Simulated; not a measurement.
In plane-wave PAW HSE06, KF in the rock salt structure (Fm-3m) relaxes to a = 5.369 Å. K has 6 nearest neighbours from 2.68 Å (octahedral); F has 6 nearest neighbours from 2.68 Å (octahedral).

It is gapped at this level: 8.10 eV (direct). The valence maximum lies at Γ and the conduction minimum at Γ.

An equation-of-state fit gives a bulk modulus of 31.6 GPa. Bader charges are K +0.88, F -0.88 e.

Measured, for comparison: gap (eV) 10.90 [temperature not stated; as given in David Koller, Peter Blaha, Fabien Tran, Journal of Physics Condensed Matter (2013), arXiv:1304.4470] against 8.10; a (Å) 5.311 [0 K or low temperature; as given in Klaus Doll, Hermann Stoll, Physical review. B, Condensed matter (1997), arXiv:cond-mat/9707218] against 5.369; B₀ (GPa) 34.2 [0 K or low temperature; 4 K; as given in Klaus Doll, Hermann Stoll, Physical review. B, Condensed matter (1997), arXiv:cond-mat/9707218] against 31.6. The calculation is for a static lattice.

The HSE06 relaxation kept the symmetry of its start. The hybrid was solved on a coarse mesh, the path and, where they were found, the r²SCAN edge points; its band edges are the extreme levels among these.

Potentials: the later of the program's two PAW sets.
